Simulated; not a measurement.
A calculation on wurtzite CdS returned lattice constant a 4.164 Å, lattice parameter c 6.766 Å, equilibrium volume per atom 25.40 Å³/atom, bulk modulus 60.3 GPa, cohesive energy 2.82 eV/atom, formation enthalpy -0.810 eV/atom.

For reference: lattice constant a 4.136 Å (measured, temperature not stated, no zero-point or thermal correction; as tabulated in Biswas et al. (2022), arXiv:2106.08875); lattice parameter c 6.714 Å (measured, temperature not stated, not corrected to a static lattice; as tabulated in Biswas et al. (2022), arXiv:2106.08875); bulk modulus 60.7 GPa (measured, temperature not stated, not corrected to a static lattice, our sources range from 60.7 to 65.0; as tabulated in Toher et al. (2017), arXiv:1611.05714); cohesive energy 2.87 ± 0.03 eV/atom (worked out here from tabulated enthalpies at 298 K, copied from a table, unchecked, brought to a static lattice with a Debye model, atoms in their spin–orbit ground levels; inputs from the CRC Handbook); formation enthalpy -0.78 eV/atom (measured, 298 K, no zero-point or thermal correction, our sources range from -0.839 to -0.774; as tabulated in Zhang et al. (2018), doi:10.1038/s41524-018-0065-z).

Problem. Which level of theory produced these numbers?
A. r²SCAN
B. PBEsol
C. PBE
D. PBE-D3(BJ)

Solution. A, r²SCAN

The others give: PBE-D3(BJ) 4.145 Å, 6.745 Å, 25.08 Å³/atom, 58.7 GPa, 2.86 eV/atom, -0.641 eV/atom; PBEsol 4.124 Å, 6.709 Å, 24.71 Å³/atom, 61.2 GPa, 2.92 eV/atom, -0.637 eV/atom; PBE 4.196 Å, 6.830 Å, 26.04 Å³/atom, 53.2 GPa, 2.56 eV/atom, -0.660 eV/atom.

Unless a cell is named, each level is at its own relaxed cell (PBE 26.04, PBE-D3(BJ) 25.08, PBEsol 24.71, r²SCAN 25.40 Å³/atom).

The program's density-functional and Hartree–Fock values are scalar-relativistic unless marked +SOC, with PAW data made under PBE.
